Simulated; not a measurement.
# Al₂H₂ (triplet): correlated methods under varied settings at scale of all distances = 1.138, part 2 of 2

Gaussian basis; the settings change from run to run.

## Step 5: MRCISD+Q(relaxed)(6,6)/6-31G*

Input file in.yaml:

```yaml
crystal:
  periodic: [false, false, false]
  atoms:
    - {symbol: Al, position_ang: [0.000000, 0.000000, 1.308707]}
    - {symbol: Al, position_ang: [0.000000, 0.000000, -1.308707]}
    - {symbol: H, position_ang: [0.000000, 0.000000, 3.100537]}
    - {symbol: H, position_ang: [0.000000, 0.000000, -3.100537]}
basis:
  gaussian: {orbitals: "6-31G*"}
magnetization: {spin_polarized: false, initial_magnetization: 2}
correlation: {method: fic_mrcisd_q_relaxed, electrons: outside_noble_gas, active_space: {window: {electrons: 6, orbitals: 6}, states: [{multiplicity: 3, weights: [1, 1, 0.5]}, {multiplicity: 5, weights: [1]}]}}
scf: {lower_state_search: off}
```

On the command line:

```bash
> dft run in.yaml --threads 1 --pin off --events-out ev --progress --plain --max-ram 2393MiB
```

Log:

```text
Functional definition: HF
  name "HF"
  cite "Fock, Z. Phys. 61, 126 (1930) doi:10.1007/BF01340294"
  parent pbe
  exchange = exact_x
  correlation = 0
these checks for a lower state are left out or cut short: stability, starts, cluster_reference, orbital_swaps, neighbouring_geometries, increment
699 factors; integrals over basis functions are off by at most 1.7e-7 eV
mean field evaluation 1: about -13192.0934 eV, gradient 7.4e0 eV
mean field evaluation 2: about -13192.1086 eV, gradient 7.5e0 eV
mean field evaluation 4: about -13192.7383 eV, gradient 8.0e-1 eV
mean field evaluation 8: about -13192.7477 eV, gradient 1.0e-1 eV
mean field -13192.74784019 eV, -484.8245407613 hartree, gradient 3.0e-6 eV, S^2 2.000000; 0 other end points of the search recorded, 0 dependent functions left out
reference -13192.74784019 eV, -484.8245407613 hartree; 15, 13 occupied and 27, 29 virtual orbitals, 699 factors
state -13193.64584973 eV, -484.8575420032 hartree
state -13193.23616642 eV, -484.8424864194 hartree
state -13193.05031574 eV, -484.8356565327 hartree
contracted CI cycle   1: correlation 0.00000000 eV, 0.0000000000 hartree, residual 9.87e0 eV
contracted CI cycle   2: correlation -2.64134101 eV, -0.0970674918 hartree, residual 2.51e0 eV
contracted CI cycle   3: correlation -2.84301845 eV, -0.1044790009 hartree, residual 8.89e-1 eV
contracted CI cycle   4: correlation -2.86596315 eV, -0.1053222032 hartree, residual 3.41e-1 eV
contracted CI cycle   5: correlation -2.86953571 eV, -0.1054534923 hartree, residual 1.28e-1 eV
contracted CI cycle   6: correlation -2.87007542 eV, -0.1054733261 hartree, residual 4.87e-2 eV
contracted CI cycle   7: correlation -2.87015636 eV, -0.1054763009 hartree, residual 2.04e-2 eV
contracted CI cycle   8: correlation -2.87017141 eV, -0.1054768537 hartree, residual 8.68e-3 eV
contracted CI cycle   9: correlation -2.87017420 eV, -0.1054769564 hartree, residual 3.71e-3 eV
contracted CI cycle  10: correlation -2.87017469 eV, -0.1054769744 hartree, residual 1.60e-3 eV
contracted CI cycle  11: correlation -2.87017477 eV, -0.1054769774 hartree, residual 6.69e-4 eV
state -13193.64584973 eV, -484.8575420032 hartree; corrected -13196.84510446 eV, -484.9751124459 hartree
contracted CI cycle   1: correlation 0.00000000 eV, 0.0000000000 hartree, residual 9.85e0 eV
contracted CI cycle   2: correlation -2.54442881 eV, -0.0935060342 hartree, residual 2.41e0 eV
contracted CI cycle   3: correlation -2.74421925 eV, -0.1008481974 hartree, residual 9.25e-1 eV
contracted CI cycle   4: correlation -2.77279406 eV, -0.1018983024 hartree, residual 3.67e-1 eV
contracted CI cycle   5: correlation -2.77762199 eV, -0.1020757253 hartree, residual 1.42e-1 eV
contracted CI cycle   6: correlation -2.77828725 eV, -0.1021001733 hartree, residual 4.98e-2 eV
contracted CI cycle   7: correlation -2.77836530 eV, -0.1021030414 hartree, residual 1.82e-2 eV
contracted CI cycle   8: correlation -2.77837557 eV, -0.1021034188 hartree, residual 6.86e-3 eV
contracted CI cycle   9: correlation -2.77837726 eV, -0.1021034810 hartree, residual 3.10e-3 eV
contracted CI cycle  10: correlation -2.77837767 eV, -0.1021034960 hartree, residual 1.62e-3 eV
contracted CI cycle  11: correlation -2.77837776 eV, -0.1021034996 hartree, residual 7.89e-4 eV
state -13193.23616642 eV, -484.8424864194 hartree; corrected -13196.31894050 eV, -484.9557762772 hartree
contracted CI cycle   1: correlation -0.00000000 eV, -0.0000000000 hartree, residual 1.00e1 eV
contracted CI cycle   2: correlation -2.69105216 eV, -0.0988943428 hartree, residual 2.40e0 eV
contracted CI cycle   3: correlation -2.89189642 eV, -0.1062752333 hartree, residual 8.81e-1 eV
contracted CI cycle   4: correlation -2.91674006 eV, -0.1071882200 hartree, residual 3.64e-1 eV
contracted CI cycle   5: correlation -2.92168602 eV, -0.1073699808 hartree, residual 1.57e-1 eV
contracted CI cycle   6: correlation -2.92248006 eV, -0.1073991613 hartree, residual 6.79e-2 eV
contracted CI cycle   7: correlation -2.92261266 eV, -0.1074040342 hartree, residual 3.01e-2 eV
contracted CI cycle   8: correlation -2.92263968 eV, -0.1074050274 hartree, residual 1.19e-2 eV
contracted CI cycle   9: correlation -2.92264454 eV, -0.1074052058 hartree, residual 4.88e-3 eV
contracted CI cycle  10: correlation -2.92264544 eV, -0.1074052388 hartree, residual 2.32e-3 eV
contracted CI cycle  11: correlation -2.92264564 eV, -0.1074052461 hartree, residual 9.75e-4 eV
contracted CI cycle  12: correlation -2.92264567 eV, -0.1074052472 hartree, residual 3.38e-4 eV
state -13193.05031574 eV, -484.8356565327 hartree; corrected -13196.31928774 eV, -484.9557890379 hartree
state -13190.65138613 eV, -484.7474974957 hartree
contracted CI cycle   1: correlation -0.00000000 eV, -0.0000000000 hartree, residual 9.45e0 eV
contracted CI cycle   2: correlation -2.65145945 eV, -0.0974393374 hartree, residual 2.28e0 eV
contracted CI cycle   3: correlation -2.87034262 eV, -0.1054831457 hartree, residual 1.13e0 eV
contracted CI cycle   4: correlation -2.92031567 eV, -0.1073196215 hartree, residual 5.46e-1 eV
contracted CI cycle   5: correlation -2.93303419 eV, -0.1077870183 hartree, residual 3.20e-1 eV
contracted CI cycle   6: correlation -2.93788582 eV, -0.1079653127 hartree, residual 1.69e-1 eV
contracted CI cycle   7: correlation -2.93922034 eV, -0.1080143553 hartree, residual 8.04e-2 eV
contracted CI cycle   8: correlation -2.93951941 eV, -0.1080253457 hartree, residual 4.17e-2 eV
contracted CI cycle   9: correlation -2.93959733 eV, -0.1080282093 hartree, residual 2.03e-2 eV
contracted CI cycle  10: correlation -2.93961506 eV, -0.1080288608 hartree, residual 9.50e-3 eV
contracted CI cycle  11: correlation -2.93961894 eV, -0.1080290034 hartree, residual 4.80e-3 eV
contracted CI cycle  12: correlation -2.93961978 eV, -0.1080290343 hartree, residual 2.48e-3 eV
contracted CI cycle  13: correlation -2.93962001 eV, -0.1080290429 hartree, residual 1.11e-3 eV
contracted CI cycle  14: correlation -2.93962005 eV, -0.1080290445 hartree, residual 4.50e-4 eV
contracted CI cycle  15: correlation -2.93962006 eV, -0.1080290447 hartree, residual 1.82e-4 eV
state -13190.65138613 eV, -484.7474974957 hartree; corrected -13194.06981227 eV, -484.8731223393 hartree
Total energy: -13195.82671460 eV, -484.9376873090 hartree
Checks for a lower state left out: stability, starts, cluster_reference, orbital_swaps, neighbouring_geometries, increment
```

Wall time 3.9 s (1 thread of Arm Neoverse V1, shared host).

From the report: 200 determinants; active occupations (of the averaged states) 1.99, 1.68, 0.85, 0.73, 0.72, 0.03.

## Step 6: NEVPT2(4,4)/6-31G*

Input file in.yaml:

```yaml
crystal:
  periodic: [false, false, false]
  atoms:
    - {symbol: Al, position_ang: [0.000000, 0.000000, 1.308707]}
    - {symbol: Al, position_ang: [0.000000, 0.000000, -1.308707]}
    - {symbol: H, position_ang: [0.000000, 0.000000, 3.100537]}
    - {symbol: H, position_ang: [0.000000, 0.000000, -3.100537]}
basis:
  gaussian: {orbitals: "6-31G*"}
magnetization: {spin_polarized: false, initial_magnetization: 2}
correlation: {method: sc_nevpt2, electrons: outside_noble_gas, active_space: {window: {electrons: 4, orbitals: 4}, states: [{multiplicity: 3, weights: [0.5, 1, 0.5]}], root: 0}}
accuracy: high
output: {forces: true}
```

The command is unchanged.

Log:

```text
Functional definition: HF
  name "HF"
  cite "Fock, Z. Phys. 61, 126 (1930) doi:10.1007/BF01340294"
  parent pbe
  exchange = exact_x
  correlation = 0
742 factors; integrals over basis functions are off by at most 2.6e-9 eV
mean field evaluation 1: about -13192.0904 eV, gradient 7.4e0 eV
mean field evaluation 2: about -13192.1077 eV, gradient 7.5e0 eV
mean field evaluation 4: about -13192.7383 eV, gradient 8.0e-1 eV
mean field evaluation 8: about -13192.7477 eV, gradient 1.0e-1 eV
mean field evaluation 16: about -13192.7947 eV, gradient 4.0e-1 eV
mean field evaluation 32: about -13192.5978 eV, gradient 3.2e0 eV
mean field evaluation 64: about -13192.5310 eV, gradient 2.9e0 eV
mean field -13193.17086020 eV, -484.8400864599 hartree, gradient 6.4e-8 eV, S^2 2.000000; 9 other end points of the search recorded, 0 dependent functions left out
reference -13193.17086020 eV, -484.8400864599 hartree; 15, 13 occupied and 27, 29 virtual orbitals, 742 factors
state -13193.26675566 eV, -484.8436105530 hartree
state -13192.84360131 eV, -484.8280599177 hartree
state -13192.83868857 eV, -484.8278793778 hartree
state -13193.26675566 eV, -484.8436105530 hartree; corrected -13195.77062019 eV, -484.9356258775 hartree
state -13192.84360131 eV, -484.8280599177 hartree; corrected -13195.29676167 eV, -484.9182118980 hartree
state -13192.83868857 eV, -484.8278793778 hartree; corrected -13195.29550605 eV, -484.9181657549 hartree
the calculation of the forces begins
Total energy: -13195.77062019 eV, -484.9356258775 hartree
Atom 0 at     0.000000     0.000000     1.308707 Å, force     0.000000    -0.000000    -0.336051 eV/Å
Atom 1 at     0.000000     0.000000    -1.308707 Å, force     0.000000     0.000000     0.336051 eV/Å
Atom 2 at     0.000000     0.000000     3.100537 Å, force    -0.000000     0.000000    -2.082246 eV/Å
Atom 3 at     0.000000     0.000000    -3.100537 Å, force    -0.000000    -0.000000     2.082246 eV/Å
Dipole moment:    -0.000000     0.000000     0.000000 e Å
```

Wall time 2.8 s (1 thread of Arm Neoverse V1, shared host).

From the report: 4 determinants; active occupations (of the averaged states) 1.99, 0.75, 0.75, 0.51.

## Step 7: CCSD on UHF/def2-mTZVP

Input file in.yaml:

```yaml
crystal:
  periodic: [false, false, false]
  atoms:
    - {symbol: Al, position_ang: [0.000000, 0.000000, 1.308707]}
    - {symbol: Al, position_ang: [0.000000, 0.000000, -1.308707]}
    - {symbol: H, position_ang: [0.000000, 0.000000, 3.100537]}
    - {symbol: H, position_ang: [0.000000, 0.000000, -3.100537]}
basis:
  gaussian: {orbitals: def2-mTZVP}
magnetization: {spin_polarized: true, initial_magnetization: 2}
correlation: {method: ccsd, electrons: all}
scf: {lower_state_search: full}
```

The command is unchanged.

Log:

```text
Functional definition: HF
  name "HF"
  cite "Fock, Z. Phys. 61, 126 (1930) doi:10.1007/BF01340294"
  parent pbe
  exchange = exact_x
  correlation = 0
458 factors; integrals over basis functions are off by at most 6.1e-4 eV
mean field evaluation 1: about -13192.7840 eV, gradient 6.7e0 eV
mean field evaluation 2: about -13192.9079 eV, gradient 6.9e0 eV
mean field evaluation 4: about -13193.6852 eV, gradient 8.6e-1 eV
mean field evaluation 8: about -13193.7092 eV, gradient 1.0e-3 eV
mean field evaluation 16: about -13193.7517 eV, gradient 3.6e-1 eV
mean field evaluation 32: about -13194.0056 eV, gradient 2.1e-5 eV
mean field evaluation 64: about -13193.7092 eV, gradient 1.4e-5 eV
mean field evaluation 96: about -13193.9814 eV, gradient 3.1e-1 eV
mean field evaluation 128: about -13161.4866 eV, gradient 8.0e1 eV
mean field evaluation 160: about -13193.6789 eV, gradient 3.4e0 eV
mean field evaluation 192: about -13189.5849 eV, gradient 7.1e-4 eV
mean field evaluation 224: about -13189.5831 eV, gradient 2.4e-1 eV
mean field evaluation 256: about -13194.0054 eV, gradient 2.5e-2 eV
mean field evaluation 288: about -13192.5801 eV, gradient 2.3e-4 eV
mean field evaluation 320: about -13190.4285 eV, gradient 7.1e0 eV
mean field evaluation 352: about -13192.3539 eV, gradient 2.8e0 eV
mean field evaluation 384: about -13191.4624 eV, gradient 7.3e-1 eV
mean field evaluation 416: about -13191.2904 eV, gradient 2.7e-2 eV
mean field evaluation 448: about -13190.1235 eV, gradient 2.8e0 eV
mean field evaluation 480: about -13193.7092 eV, gradient 1.2e-3 eV
mean field evaluation 512: about -13192.5723 eV, gradient 3.8e-1 eV
mean field evaluation 544: about -13191.2904 eV, gradient 2.6e-3 eV
mean field evaluation 576: about -13191.4982 eV, gradient 6.0e-4 eV
mean field -13194.00558266 eV, -484.8707619447 hartree, gradient 4.7e-7 eV, S^2 2.055049; 18 other end points of the search recorded, 0 dependent functions left out
determinant -13194.00558266 eV, -484.8707619447 hartree, with singles and doubles -13201.12883484 eV, -485.1325366339 hartree
determinant -13193.70923940 eV, -484.8598715306 hartree, with singles and doubles -13200.70728566 eV, -485.1170449871 hartree
determinant -13192.58012569 eV, -484.8183773672 hartree, with singles and doubles -13199.39703424 eV, -485.0688941357 hartree
determinant -13191.49817761 eV, -484.7786165084 hartree, with singles and doubles -13199.04252095 eV, -485.0558660125 hartree
determinant -13191.29040151 eV, -484.7709808777 hartree, with singles and doubles -13198.51498481 eV, -485.0364794169 hartree
determinant -13194.00558266 eV, -484.8707619447 hartree, with singles and doubles -13201.12890940 eV, -485.1325393738 hartree
determinant -13193.70923940 eV, -484.8598715306 hartree, with singles and doubles -13200.70681348 eV, -485.1170276348 hartree
reference -13194.00558266 eV, -484.8707619447 hartree; 15, 13 occupied and 35, 37 virtual orbitals, 458 factors
second order -6.23917149 eV of doubles, -0.00000000 eV of singles
cycle   1  -7.12332579 eV  change    9.4e-7 eV  update   1.3e-6
Total energy: -13201.12890845 eV, -485.1325393391 hartree
```

Run time: 24 s. Hardware: 1 thread of Arm Neoverse V1, shared host.

From the report: ⟨S²⟩ of the determinant 2.055 (pure triplet: 2.00); correlation -7.1233 eV; T1 0.015; largest double amplitude 0.12.

## Step 8: The runs in one table

 † marks a result that the program doubts.

| level | correlated | functions | energy (eV) | time |
| --- | --- | --- | --- | --- |
| CCSD(T) on ROHF/6-31++G** | valence | 58 | -13197.0993 | 8.5 s |
| BCCD/6-31G (on PBE0 orbitals) † | all | 30 | -13195.5026 | 14 s |
| NEVPT4(SD)(8,5)/6-31G (mean of several states) † | outside noble gas | 30 | -13192.5119 | 1.3 s |
| MRCISD+Q(relaxed)(6,6)/6-31G* (mean of several states) | outside noble gas | 42 | -13195.8267 | 3.9 s |
| NEVPT2(4,4)/6-31G* (lowest root of an average) | outside noble gas | 42 | -13195.7706 | 2.8 s |
| CCSD on UHF/def2-mTZVP | all | 50 | -13201.1289 | 24 s |

## Step 9: Results

This closing draws on all 2 parts.

```
quantity                                                    value
    runs                                                        6
quickest  NEVPT4(SD)(8,5)/6-31G (mean of several states) †, 1.3 s
 slowest                             CCSD on UHF/def2-mTZVP, 24 s
```

**Reading.** Total energies in different bases, with other cores or another treatment of relativity can't be set against each other. CCSD on UHF/def2-mTZVP took 18 times as long as NEVPT4(SD)(8,5)/6-31G (mean of several states) †; the jobs differ in more than the method.
